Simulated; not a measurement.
For rock-salt NaI, PBE-D4 (plane waves, PAW) gives:

| Quantity | Value |
|---|---|
| lattice parameter a | 6.408 Å |
| enthalpy of formation | -1.270 eV/atom |

The PBE-D4 formation enthalpy (static lattice, relative to bcc Na and solid iodine) comes with a warning: in one of the relaxed cells behind it a distance lies near a switch of the dispersion term, which can move that cell.

Problem. What does r²SCAN (plane waves, PAW) give for the same quantities?

Solution. 
- lattice constant a: 6.461 Å (increases by 0.8 %)
- formation enthalpy: -1.484 eV/atom (moves by -0.214 eV/atom)

For comparison: lattice constant a 6.409 Å (measured, low temperature, no zero-point or thermal correction; as tabulated in Doll and Stoll (1998), arXiv:cond-mat/9801031); formation enthalpy -1.492 eV/atom (measured, 298 K, copied from a table, unchecked, no zero-point or thermal correction; as tabulated in NASA TM-4513).

Changes are worked out from the printed values.

Unless a cell is named, each level is at its own relaxed cell (PBE-D4 32.89, r²SCAN 33.71 Å³/atom).

Levels without +SOC leave out spin–orbit coupling, which shifts energies and cells of such heavy elements.

The program's density-functional and Hartree–Fock values are scalar-relativistic unless marked +SOC, with PAW data made under PBE.
